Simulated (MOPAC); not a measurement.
MOPAC input (PM6):

```
PM6 FORCE THERMO(298,298) PRECISE LET CHARGE=-1 GEO-OK AUX(PRECISION=9) THREADS=1
CH3O

C    -0.02089104 1    0.56528278 1    0.01073979 1
O     0.02870225 1   -0.77663377 1   -0.01475599 1
H    -1.06341080 1    0.94834776 1    0.02694387 1
H     0.48474264 1    0.98889045 1    0.90446256 1
H     0.46929695 1    1.02213271 1   -0.87517647 1
```

Output:

```
 *******************************************************************************
 **                                                                           **
 **                              MOPAC v23.2.5                                **
 **                                                                           **
 *******************************************************************************
 ** MOPAC's Digital Object Identifier: https://doi.org/10.5281/zenodo.6511958 **
 **                                                                           **
 ** Please cite the open-source release paper for use of this MOPAC version:  **
 ** J. E. Moussa and J. J. P. Stewart (2026)                                  **
 ** MOPAC: An open-source semiempirical molecular orbital program             **
 ** J. Open Source Softw., 11(119), 8025, https://doi.org/10.21105/joss.08025 **
 *******************************************************************************

                              PM6 CALCULATION RESULTS

 *******************************************************************************
 *  PM6        - The PM6 Hamiltonian to be used
 *  GEO-OK     - OVERRIDE INTERATOMIC DISTANCE AND OTHER SAFETY CHECKS
 *
 *
 *
 *                 CHARGE ON SYSTEM = -1
 *
 *
 *
 *  LET        - OVERRIDE SOME SAFETY CHECKS
 *  PRECISE    - TIGHTER CRITERIA TO BE USED
 *  FORCE      - FORCE CALCULATION SPECIFIED
 *  AUX        - OUTPUT AUXILIARY INFORMATION
 *  THERMO     - THERMODYNAMIC QUANTITIES TO BE CALCULATED
 *******************************************************************************
PM6 FORCE THERMO(298,298) PRECISE LET CHARGE=-1 GEO-OK AUX(PRECISION=9) THREADS=1
 CH3O

   ATOM   CHEMICAL          X               Y               Z
  NUMBER   SYMBOL      (ANGSTROMS)     (ANGSTROMS)     (ANGSTROMS)

     1       C         -0.02089104  *   0.56528278  *   0.01073979  *
     2       O          0.02870225  *  -0.77663377  *  -0.01475599  *
     3       H         -1.06341080  *   0.94834776  *   0.02694387  *
     4       H          0.48474264  *   0.98889045  *   0.90446256  *
     5       H          0.46929695  *   1.02213271  *  -0.87517647  *

          CARTESIAN COORDINATES

    NO.       ATOM           X           Y           Z

     1         C         -0.0209      0.5653      0.0107
     2         O          0.0287     -0.7766     -0.0148
     3         H         -1.0634      0.9483      0.0269
     4         H          0.4847      0.9889      0.9045
     5         H          0.4693      1.0221     -0.8752

 General Reference for PM6:
 "Optimization of Parameters for Semiempirical Methods V: Modification of NDDO Approximations
 and Application to 70 Elements", J. J. P. Stewart, J. Mol. Mod., 13, 1173-1213 (2007)
 URL: https://link.springer.com/article/10.1007/s00894-007-0233-4

           Empirical Formula: C H3 O  =     5 atoms

[...]
 TRANSITION DIPOLE   0.0989         C 1 -- H 4         +30.5% ( 66.7%)     10.4%
 TRAVEL (Ang.)       0.2678         C 1 -- H 3         +17.8% ( 51.0%)      1.3%
 REDUCED MASS        0.8249         C 1 -- O 2         +10.6% ( 39.2%)      0.0%
 EFFECTIVE MASS      3.3561
 FORCE CONSTANT      0.6316

 VIBRATION          3    1A1         ATOM PAIR     ENERGY CONTRIBUTION    RADIAL
 FREQUENCY          1285.66         C 1 -- O 2         +45.7% ( 99.6%)    100.0%
 TRANSITION DIPOLE   4.0347         C 1 -- H 5         +18.1% ( 62.7%)     10.8%
 TRAVEL (Ang.)       0.0886         C 1 -- H 3         +18.1% ( 62.7%)     10.8%
 REDUCED MASS        6.6884         C 1 -- H 4         +18.1% ( 62.7%)     10.8%
 EFFECTIVE MASS     13.4286
 FORCE CONSTANT      6.5136

 VIBRATION          5    2E          ATOM PAIR     ENERGY CONTRIBUTION    RADIAL
 FREQUENCY          1288.59         C 1 -- H 5         +46.9% ( 58.2%)      0.2%
 TRANSITION DIPOLE   0.1719         C 1 -- H 4         +30.8% ( 47.1%)      4.8%
 TRAVEL (Ang.)       0.3738         C 1 -- H 3         +19.6% ( 37.7%)     17.8%
 REDUCED MASS        0.3744         C 1 -- O 2          +2.7% ( 14.0%)      0.0%
 EFFECTIVE MASS      1.3389
 FORCE CONSTANT      0.3663

 VIBRATION          6    2A1         ATOM PAIR     ENERGY CONTRIBUTION    RADIAL
 FREQUENCY          1368.95         C 1 -- H 5         +32.3% ( 48.3%)      0.4%
 TRANSITION DIPOLE   0.2844         C 1 -- H 3         +32.3% ( 48.3%)      0.4%
 TRAVEL (Ang.)       0.3519         C 1 -- H 4         +32.3% ( 48.3%)      0.4%
 REDUCED MASS        0.3978         C 1 -- O 2          +3.2% ( 15.2%)    100.0%
 EFFECTIVE MASS      1.8103
 FORCE CONSTANT      0.4392

 VIBRATION          8    3E          ATOM PAIR     ENERGY CONTRIBUTION    RADIAL
 FREQUENCY          2555.43         C 1 -- H 5         +60.0% ( 79.6%)     99.0%
 TRANSITION DIPOLE   0.6675         C 1 -- H 4         +35.1% ( 60.9%)     96.3%
 TRAVEL (Ang.)       0.2319         C 1 -- H 3          +4.1% ( 20.8%)     59.9%
 REDUCED MASS        0.4905         C 1 -- O 2          +0.8% (  9.3%)      0.0%
 EFFECTIVE MASS      1.4107
 FORCE CONSTANT      1.8872

 VIBRATION          9    3A1         ATOM PAIR     ENERGY CONTRIBUTION    RADIAL
 FREQUENCY          2669.83         C 1 -- H 4         +33.3% ( 54.8%)     98.5%
 TRANSITION DIPOLE   0.7480         C 1 -- H 3         +33.3% ( 54.8%)     98.5%
 TRAVEL (Ang.)       0.2775         C 1 -- H 5         +33.3% ( 54.8%)     98.5%
 REDUCED MASS        0.3280
 EFFECTIVE MASS      1.0865
 FORCE CONSTANT      1.3776

      SYMMETRY NUMBER FOR POINT-GROUP C3v =  3

          SYSTEM IS A GROUND STATE

 CH3O

          MOLECULE IS NOT LINEAR

          THERE ARE  9 GENUINE VIBRATIONS IN THIS SYSTEM
          THIS THERMODYNAMICS CALCULATION IS LIMITED TO
          MOLECULES WHICH HAVE NO INTERNAL ROTATIONS

                    CALCULATED THERMODYNAMIC PROPERTIES
                                          *
   TEMP. (K)   PARTITION FUNCTION   H.O.F.    ENTHALPY  HEAT CAPACITY ENTROPY
                                   KCAL/MOL   CAL/MOLE    CAL/K/MOL  CAL/K/MOL

 298.00  VIB.     0.1016D+01                    54.0941     1.0766     0.2123
         ROT.     0.8107D+03                   888.2803     2.9808    16.2908
         INT.     0.8233D+03                   942.3744     4.0574    16.5032
         TRA.     0.1671D+27                  1480.4672     4.9680    36.2280
         TOT.                      -33.988    2422.8415     9.0254    52.7311

   *: NOTE: HEATS OF FORMATION ARE RELATIVE TO THE
            ELEMENTS IN THEIR STANDARD STATE AT 298K
              (=  Standard Enthalpy of Formation).

            Hvib:  Zero-point energy is not included.
                   frequencies of less than zero cm-1 are not included.
            Hrot = (3/2)RT
            Htra = (3/2)RT + pV = (5/2)RT

            Heat capacity is Cp, not Cv

          For more information, see: HTTP://OpenMOPAC.net/Manual/thermochemistry.html

           FORCE CONSTANT IN CARTESIAN COORDINATES (Millidynes/A)

    ATOM   CHEMICAL       X               Y               Z
   NUMBER   SYMBOL  FORCE CONSTANT  FORCE CONSTANT  FORCE CONSTANT

      1       C        7.589050        5.731968        5.731968
      2       O        7.926368        0.689301        0.689301
      3       H        1.259390        3.318548        0.560354
      4       H        1.259390        1.249904        2.628998
      5       H        1.259392        1.249900        2.629000

 **********************
 *                    *
 * JOB ENDED NORMALLY *
 *                    *
 **********************

 == MOPAC DONE ==
```

The dipole moment of an ion depends on the origin.
